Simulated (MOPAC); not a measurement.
Input file for MOPAC: AM1 on CN, 2S+1 = 2, a point of a bond scan (R = 2.034 Å).

```
AM1 1SCF PRECISE CHARGE=0 UHF MS=0.5 THREADS=1
CN

C     -0.00000000 1    -0.00000000 1    -0.62580404 1
N      0.00000000 1     0.00000000 1     1.40805909 1
```

It printed:

```
*******************************************************************************
 **                                                                           **
 **                              MOPAC v23.2.5                                **
 **                                                                           **
 *******************************************************************************
 ** MOPAC's Digital Object Identifier: https://doi.org/10.5281/zenodo.6511958 **
 **                                                                           **
 ** Please cite the open-source release paper for use of this MOPAC version:  **
 ** J. E. Moussa and J. J. P. Stewart (2026)                                  **
 ** MOPAC: An open-source semiempirical molecular orbital program             **
 ** J. Open Source Softw., 11(119), 8025, https://doi.org/10.21105/joss.08025 **
 *******************************************************************************

                              AM1 CALCULATION RESULTS

 *******************************************************************************
 *  AM1        - The AM1 Hamiltonian to be used
 *  UHF        - UNRESTRICTED HARTREE-FOCK CALCULATION
 *
 *
 *
 *                 CHARGE ON SYSTEM = 0
 *
 *
 *
 *  MS=        - IN MECI, MAGNETIC COMPONENT OF SPIN =  0.5
 *  PRECISE    - TIGHTER CRITERIA TO BE USED
 *  1SCF       - DO 1 SCF AND THEN STOP
 *  THREADS=1  - MULTI-THREADING NOT USED
 *  T=         - A TIME OF 172800.0 SECONDS REQUESTED
 *  DUMP=N     - RESTART FILE WRITTEN EVERY 7200.0 SECONDS REQUESTED
 *******************************************************************************
AM1 1SCF PRECISE CHARGE=0 UHF MS=0.5 THREADS=1
 CN

   ATOM   CHEMICAL          X               Y               Z
  NUMBER   SYMBOL      (ANGSTROMS)     (ANGSTROMS)     (ANGSTROMS)

     1       C         -0.00000000  *  -0.00000000  *  -0.62580404  *
     2       N          0.00000000  *   0.00000000  *   1.40805909  *



          CARTESIAN COORDINATES

    NO.       ATOM           X           Y           Z

     1         C         -0.0000     -0.0000     -0.6258
     2         N          0.0000      0.0000      1.4081

  C: (AM1): M.J.S. DEWAR ET AL, J. AM. CHEM. SOC. 107 3902-3909 (1985)
  N: (AM1): M.J.S. DEWAR ET AL, J. AM. CHEM. SOC. 107 3902-3909 (1985)

           Empirical Formula: C N  =     2 atoms



      MOLECULAR POINT GROUP   :   C*v


          UHF CALCULATION, NO. OF ALPHA ELECTRONS =    5
                           NO. OF BETA  ELECTRONS =    4

 -------------------------------------------------------------------------------
 AM1 1SCF PRECISE CHARGE=0 UHF MS=0.5 THREADS=1
 CN



     1SCF WAS SPECIFIED, SO BFGS WAS NOT USED
     SCF FIELD WAS ACHIEVED


                              AM1 CALCULATION
                                                       MOPAC v23.2.5 Linux




          FINAL HEAT OF FORMATION =        275.86553 KCAL/MOL =    1154.22140 KJ/MOL


          COSMO AREA              =         70.32 SQUARE ANGSTROMS
          COSMO VOLUME            =         51.60 CUBIC ANGSTROMS

          IONIZATION POTENTIAL    =         10.293390 EV
          ALPHA SOMO LUMO (EV)    =        -12.089 -0.006
          BETA  SOMO LUMO (EV)    =        -10.293 -1.160
          NO. OF ALPHA ELECTRONS  =          5
          NO. OF BETA  ELECTRONS  =          4
          MOLECULAR WEIGHT        =         26.0177         POINT GROUP:  C*v

          MOLECULAR DIMENSIONS (Angstroms)

            Atom       Atom       Distance
            N     2    C     1     2.03386
            N     2    C     1     0.00000
            C     1    N     2     0.00000


          SCF CALCULATIONS        =          1





   ATOM   CHEMICAL          X               Y               Z
  NUMBER   SYMBOL      (ANGSTROMS)     (ANGSTROMS)     (ANGSTROMS)

     1       C         -0.00000000  *  -0.00000000  *  -0.62580404  *
     2       N          0.00000000  *   0.00000000  *   1.40805909  *

                             CARTESIAN COORDINATES

   1    C       -0.000000000    -0.000000000    -0.625804040
   2    N        0.000000000     0.000000000     1.408059090


           Empirical Formula: C N  =     2 atoms



      MOLECULAR POINT GROUP   :   C*v


          ALPHA EIGENVALUES
 -29.29354 -18.19312 -12.74772 -12.72388 -12.08910  -0.00568   1.22463   1.49002


           BETA EIGENVALUES
 -23.16028 -19.79028 -10.30428 -10.29339  -1.16032   1.44827   1.52103   1.69645


              NET ATOMIC CHARGES AND DIPOLE CONTRIBUTIONS

  ATOM NO.   TYPE          CHARGE      No. of ELECS.   s-Pop       p-Pop
    1          C           0.095339        3.9047     1.98495     1.91971
    2          N          -0.095339        5.0953     1.99017     3.10517
 DIPOLE           X         Y         Z       TOTAL
 POINT-CHG.     0.000     0.000    -0.931     0.931
 HYBRID         0.000     0.000     0.122     0.122
 SUM            0.000     0.000    -0.809     0.809


          ATOMIC ORBITAL ELECTRON POPULATIONS

     Atom    s        px        py        pz
    1  C   1.98495   0.99637   0.00529   0.91805
    2  N   1.99017   1.00363   0.99471   1.10683


                    (SZ)    =    0.500000
                    (S**2)  =    2.301337


          ATOMIC ORBITAL SPIN POPULATIONS

    Atom   Total    s     px     py     pz
         Atomic
    1  C -1.7191  0.011 -0.989  0.005 -0.747
    2  N  2.7191 -0.002  0.989  0.995  0.738

 **********************
 *                    *
 * JOB ENDED NORMALLY *
 *                    *
 **********************




 == MOPAC DONE ==
```

The run finished. Its determinant has ⟨S²⟩ = 2.30, a mixture of spin states.

Cost: very roughly 0.010 core-seconds.
